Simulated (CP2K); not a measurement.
# CO (SMILES [C-]#[O+]): B3LYP/aug-cc-pVTZ, part 2 of 2

CP2K 2026.2.

## (3) The distorted shape at the same level

Input file gas.inp:

```
&FORCE_EVAL
   METHOD QUICKSTEP
   &DFT
      BASIS_SET_FILE_NAME ./aug_cc_pvtz.basis
      POTENTIAL_FILE_NAME POTENTIAL
      CHARGE 0
      MULTIPLICITY 1
      &QS
         METHOD GAPW
         EPS_DEFAULT 1.0E-10
      &END QS
      &MGRID
         CUTOFF 280
         REL_CUTOFF 50
         NGRIDS 4
      &END MGRID
      &POISSON
         PERIODIC NONE
         POISSON_SOLVER MULTIPOLE
      &END POISSON
      &SCF
         SCF_GUESS ATOMIC
         EPS_SCF 1.0E-07
         MAX_SCF 40
         &OT ON
            MINIMIZER CG
            PRECONDITIONER FULL_SINGLE_INVERSE
         &END OT
         &OUTER_SCF
            EPS_SCF 1.0E-07
            MAX_SCF 10
         &END OUTER_SCF
      &END SCF
      &XC
         &XC_FUNCTIONAL
            &HYB_GGA_XC_B3LYP
            &END HYB_GGA_XC_B3LYP
         &END XC_FUNCTIONAL
         &HF
            FRACTION 0.2
            &SCREENING
               EPS_SCHWARZ 1.0E-10
               SCREEN_ON_INITIAL_P F
            &END SCREENING
            &INTERACTION_POTENTIAL
               POTENTIAL_TYPE COULOMB
            &END INTERACTION_POTENTIAL
            &MEMORY
               MAX_MEMORY 1050
            &END MEMORY
         &END HF
      &END XC
      &PRINT
         &MOMENTS
            PERIODIC F
            REFERENCE COM
            MAX_MOMENT 1
         &END MOMENTS
         &MO_CUBES
            NLUMO 3
            NHOMO -1
            WRITE_CUBE F
         &END MO_CUBES
         &LOWDIN ON
         &END LOWDIN
         &HIRSHFELD OFF
         &END HIRSHFELD
      &END PRINT
   &END DFT
   &SUBSYS
      &CELL
         ABC [angstrom] 10.3 9.2 9.5
         PERIODIC NONE
      &END CELL
      &COORD
         C      1.247744    -0.403261     0.642722
         O     -0.479900     0.155100    -0.247200
      &END COORD
      &TOPOLOGY
         &CENTER_COORDINATES
         &END CENTER_COORDINATES
      &END TOPOLOGY
      &KIND C
         BASIS_SET aug-cc-pVTZ
         POTENTIAL ALL
         LEBEDEV_GRID 194
         RADIAL_GRID 100
      &END KIND
      &KIND O
         BASIS_SET aug-cc-pVTZ
         POTENTIAL ALL
         LEBEDEV_GRID 194
         RADIAL_GRID 100
      &END KIND
   &END SUBSYS
&END FORCE_EVAL

&GLOBAL
   PROJECT gas
   RUN_TYPE ENERGY
   PRINT_LEVEL MEDIUM
&END GLOBAL
```

Started as:

```bash
OMP_NUM_THREADS=1 cp2k.psmp -i gas.inp > gas.out 2>&1
```

Standard output:

```text
CP2K| version string:                                       CP2K version 2026.2
 CP2K| Input file name                                                   gas.inp

 GLOBAL| Basis set file name                                 ./aug_cc_pvtz.basis
 GLOBAL| Potential file name                                           POTENTIAL
 GLOBAL| Coordinate file name                                      __STD_INPUT__
 GLOBAL| Method name                                                        CP2K
 GLOBAL| Project name                                                        gas
 GLOBAL| Run type                                                         ENERGY
 GLOBAL| FFT library                                                       FFTW3
 GLOBAL| Diagonalization library                                       ScaLAPACK
 GLOBAL| Global print level                                               MEDIUM
 GLOBAL| Total number of message passing processes                             1
 GLOBAL| Number of threads for this process                                    1
 GLOBAL| CPU model name                                                  UNKNOWN

 CELL| Volume [angstrom^3]:                                           900.220000
 CELL| Vector a [angstrom]:      10.300     0.000     0.000   |a| =    10.300000
 CELL| Vector b [angstrom]:       0.000     9.200     0.000   |b| =     9.200000
 CELL| Vector c [angstrom]:       0.000     0.000     9.500   |c| =     9.500000
 CELL| Angle (b,c), alpha [degree]:                                    90.000000
 CELL| Angle (a,c), beta  [degree]:                                    90.000000
 CELL| Angle (a,b), gamma [degree]:                                    90.000000
 CELL| Numerically orthorhombic:                                             YES
 CELL| Periodicity                                                          NONE

 GENERATE|  Preliminary Number of Bonds generated:                             0
 GENERATE|  Achieved consistency in connectivity generation.

 PW_GRID| Information for grid number                                          1
 PW_GRID| Cutoff [a.u.]                                                     30.0
 PW_GRID| spherical cutoff:                                                   NO
 PW_GRID|   Bounds   1              0      49                Points:          50
 PW_GRID|   Bounds   2              0      49                Points:          50
 PW_GRID|   Bounds   3              0      49                Points:          50
 PW_GRID| Volume element (a.u.^3)  0.4860E-01     Volume (a.u.^3)      6074.9858
 PW_GRID| Grid span                                                    HALFSPACE

 DFT| Spin restricted Kohn-Sham (RKS) calculation                            RKS
 DFT| Multiplicity                                                             1
 DFT| Number of spin states                                                    1
 DFT| Charge                                                                   0
 DFT| Self-interaction correction (SIC)                                       NO
 DFT| Cutoffs: density                                              1.000000E-10
 DFT|          gradient                                             1.000000E-10
 DFT|          tau                                                  1.000000E-10
 DFT|          cutoff_smoothing_range                               0.000000E+00
 DFT| XC density smoothing                                                  NONE
 DFT| XC derivatives                                                          PW

 FUNCTIONAL| HYB_GGA_XC_B3LYP:
 FUNCTIONAL| {scale=1.000, spin-unpolarized}

[... 193 lines left out ...]
  Decoupling Energy:                                               0.0004537195
[... 18 lines left out ...]
  Decoupling Energy:                                               0.0000393026
[... 17 lines left out ...]
  Decoupling Energy:                                               0.0000272940
[... 17 lines left out ...]
  Decoupling Energy:                                               0.0000549166
[... 17 lines left out ...]
  Decoupling Energy:                                               0.0001131442
[... 17 lines left out ...]
  Decoupling Energy:                                               0.0001438014
[... 17 lines left out ...]
  Decoupling Energy:                                               0.0000019380
[... 17 lines left out ...]
  Decoupling Energy:                                               0.0003966073
[... 17 lines left out ...]
  Decoupling Energy:                                               0.0003669946
[... 27 lines left out ...]
  Exchange-correlation energy:                                 -3.97910774532877
[... 29 lines left out ...]
  Decoupling Energy:                                               0.0003996805
[... 17 lines left out ...]
  Decoupling Energy:                                               0.0003422263
[... 17 lines left out ...]
  Decoupling Energy:                                               0.0004091961
[... 17 lines left out ...]
  Decoupling Energy:                                               0.0003479201
[... 17 lines left out ...]
  Decoupling Energy:                                               0.0003645350
[... 17 lines left out ...]
  Decoupling Energy:                                               0.0003758969
[... 17 lines left out ...]
  Decoupling Energy:                                               0.0003836717
[... 17 lines left out ...]
  Decoupling Energy:                                               0.0003865739
[... 17 lines left out ...]
  Decoupling Energy:                                               0.0003823240
[... 39 lines left out ...]
  Step     Update method      Time    Convergence         Total energy    Change
[... 17 lines left out ...]
  Decoupling Energy:                                               0.0003829631
[... 17 lines left out ...]
  Decoupling Energy:                                               0.0003823191
[... 17 lines left out ...]
  Decoupling Energy:                                               0.0003819026
[... 17 lines left out ...]
  Decoupling Energy:                                               0.0003817175
[... 17 lines left out ...]
  Decoupling Energy:                                               0.0003820351
[... 17 lines left out ...]
  Decoupling Energy:                                               0.0003821320
[... 17 lines left out ...]
  Decoupling Energy:                                               0.0003821317
[... 17 lines left out ...]
  Decoupling Energy:                                               0.0003820874
[... 28 lines left out ...]
  Hartree energy:                                              21.87286949736110
[... 28 lines left out ...]
  Decoupling Energy:                                               0.0003820949
[... 17 lines left out ...]
  Decoupling Energy:                                               0.0003820995
[... 17 lines left out ...]
  Decoupling Energy:                                               0.0003821048
[... 17 lines left out ...]
  Decoupling Energy:                                               0.0003821031
[... 17 lines left out ...]
  Decoupling Energy:                                               0.0003821009
[... 17 lines left out ...]
  Decoupling Energy:                                               0.0003821008
[... 17 lines left out ...]
  Decoupling Energy:                                               0.0003821012
[... 17 lines left out ...]
  Decoupling Energy:                                               0.0003821011
[... 17 lines left out ...]
  Decoupling Energy:                                               0.0003821011
[... 29 lines left out ...]
  outer SCF iter =    4 RMS gradient =   0.14E-06 energy =       -112.9970040185
[... 27 lines left out ...]
  Decoupling Energy:                                               0.0003821013
[... 1 line left out ...]
  Decoupling Energy:                                               0.0003821013
     5 OT CG       0.35E-02    1.1     0.00000014      -112.9970040185 -5.68E-14
  Decoupling Energy:                                               0.0003821013
     - OT LS       0.13E-02    0.7                     -112.9970040185
  Decoupling Energy:                                               0.0003821013
     6 OT CG       0.13E-02    1.1     0.00000013      -112.9970040185 -1.42E-14
  Decoupling Energy:                                               0.0003821013
     - OT LS       0.26E-02    0.7                     -112.9970040185
  Decoupling Energy:                                               0.0003821013
     7 OT CG       0.26E-02    1.1     0.00000012      -112.9970040185  5.68E-14
  Decoupling Energy:                                               0.0003821013
     - OT LS       0.51E-02    0.7                     -112.9970040185
  Decoupling Energy:                                               0.0003821013
     8 OT CG       0.51E-02    1.1     0.00000010      -112.9970040185  8.53E-14
  Decoupling Energy:                                               0.0003821013
     - OT LS       0.10E-01    0.7                     -112.9970040185
  Decoupling Energy:                                               0.0003821013
     9 OT CG       0.10E-01    1.1     0.00000009      -112.9970040185  1.85E-13

  *** SCF run converged in     9 steps ***

  Electronic density on regular grids:        -10.2200356132        3.7799643868
  Core density on regular grids:               14.0000000000        0.0000000000
  Hard and soft densities (Lebedev):          -16.8014488213      -13.0214843826
  Total Rho_soft + Rho1_hard - Rho1_soft      -14.0000000520
  Total charge density (r-space):              -0.0000000520
  Total Rho_soft + Rho0_soft (g-space):        -0.0000001583

  Overlap energy of the core charge distribution:               0.00000000000000
  Self energy of the core charge distribution:               -102.02286684691975
  Core Hamiltonian energy:                                    -15.03048760256645
  Hartree energy:                                              21.87287138949501
  Exchange-correlation energy:                                 -3.96232228603648
  Hartree-Fock Exchange energy:                                -2.54561656678400

  GAPW| Exc from hard and soft atomic rho1:                    -6.94965819067549
  GAPW| local Eh = 1 center integrals:                         -4.35892391502673

  Total energy:                                              -112.99700401851389

  outer SCF iter =    5 RMS gradient =   0.87E-07 energy =       -112.9970040185
  outer SCF loop converged in   5 iterations or  333 steps

 !-----------------------------------------------------------------------------!
                     Mulliken Population Analysis

 #  Atom  Element  Kind  Atomic population                           Net charge
       1     C        1          5.654340                              0.345660
       2     O        2          8.345660                             -0.345660
 # Total charge                             14.000000                  0.000000

 !-----------------------------------------------------------------------------!

 LOWDIN POPULATION ANALYSIS

 #  Atom  Element  Kind  Atomic population                           Net charge
       1     C        1          5.763509                              0.236491
       2     O        2          8.236491                             -0.236491
 # Total charge                             14.000000                  0.000000

 ELECTRIC/MAGNETIC MOMENTS
  Reference Point [Bohr]              9.49963408      8.76786801      8.85645961
  Charges
    Electronic=    -14.00000000    Core=    14.00000000    Total=     0.00000000
  Dipoles are based on the traditional operator.
  Dipole moment [Debye]
    X=  0.2344482E+01 Y= -0.7613013E+00 Z=  0.1211592E+01  Total=      2.7466580

  Eigenvalues of the occupied subspace spin            1
 ---------------------------------------------
     -19.22164219    -10.45531748     -0.90914984     -0.62473600
      -0.35907792     -0.32503339     -0.32501858
 Fermi Energy [eV] :   -8.844205

  Using OT eigensolver for additional unoccupied orbitals spin            1
  Lowest Eigenvalues of the unoccupied subspace spin            1
 -----------------------------------------------------
 OT| Eigensolver reached convergence in 47 iterations
      -0.21031267     -0.21028352     -0.12845885

 HOMO - LUMO gap [eV] :    3.121307

 ENERGY| Total FORCE_EVAL ( QS ) energy [hartree]           -112.997004018513891

 MEMORY| Estimated peak process memory [MiB]                                 628

 -------------------------------------------------------------------------------
 ----                             MULTIGRID INFO                            ----
 -------------------------------------------------------------------------------
 count for grid        1:          56091          cutoff [a.u.]          140.00
 count for grid        2:           6995          cutoff [a.u.]           46.67
 count for grid        3:           3151          cutoff [a.u.]           15.56
 count for grid        4:            403          cutoff [a.u.]            5.19
 total gridlevel count  :          66640

 -------------------------------------------------------------------------------
 -                                                                             -
 -                                T I M I N G                                  -
 -                                                                             -
 -------------------------------------------------------------------------------
 SUBROUTINE                       CALLS  ASD         SELF TIME        TOTAL TIME
                                MAXIMUM       AVERAGE  MAXIMUM  AVERAGE  MAXIMUM
 CP2K                                 1  1.0    0.011    0.011  303.778  303.778
 qs_energies                          1  2.0    0.000    0.000  303.540  303.540
 scf_env_do_scf                       1  3.0    0.001    0.001  303.284  303.284
 scf_env_do_scf_inner_loop          333  4.0    0.019    0.019  291.852  291.852
 qs_ks_update_qs_env                338  5.0    0.002    0.002  281.462  281.462
 rebuild_ks_matrix                  333  6.0    0.001    0.001  281.447  281.447
 qs_ks_build_kohn_sham_matrix       333  7.0    0.038    0.038  281.446  281.446
 qs_vxc_create                      333  8.0    0.005    0.005  178.997  178.997
 xc_rho_set_and_dset_create         333 10.0    0.767    0.767  161.680  161.680
 xc_functional_eval                1665 10.2    0.008    0.008  154.001  154.001
 libxc_lda_eval                    1665 11.2  153.971  153.971  153.993  153.993
 xc_vxc_pw_create                   169  9.0    0.730    0.730  105.430  105.430
 xc_exc_calc                        164  9.0    0.472    0.472   73.561   73.561
 fft_wrap_pw1pw2                   4523 10.1    0.053    0.053   58.906   58.906
 fft_wrap_pw1pw2_140               3014 11.6    0.382    0.382   57.083   57.083
 -------------------------------------------------------------------------------

 -------------------------------------------------------------------------------
```

Wall time 5.1 min (1 thread of Arm Neoverse V2, shared host); peak memory 0.61 GiB.

## (4) Results

What follows sums up all 2 parts.

At B3LYP/aug-cc-pVTZ:

```
                                                         quantity          value
                                        first shape: total energy  -113.35885 Eh
                                       first shape: dipole moment         0.11 D
                                         first shape: HOMO energy      -10.50 eV
                                         first shape: LUMO energy       -1.07 eV
                                       first shape: HOMO–LUMO gap        9.44 eV
                                    distorted shape: total energy  -112.99700 Eh
                                   distorted shape: dipole moment         2.75 D
                                     distorted shape: HOMO energy       -8.84 eV
                                     distorted shape: LUMO energy       -5.72 eV
                                   distorted shape: HOMO–LUMO gap        3.12 eV
energy change with the C1–O2 bond stretched from 1.123 to 2.022 Å       9.846 eV
```

With the C1–O2 bond stretched from 1.123 to 2.022 Å the energy rises by 9.85 eV (950 kJ/mol). The first shape isn't relaxed at this level, so the change isn't measured from a minimum. A restricted reference can't describe the breaking bond well at this length. The measured dipole moment is 0.11 D (NIST CCCBDB); the computed value is within 0.01 D.
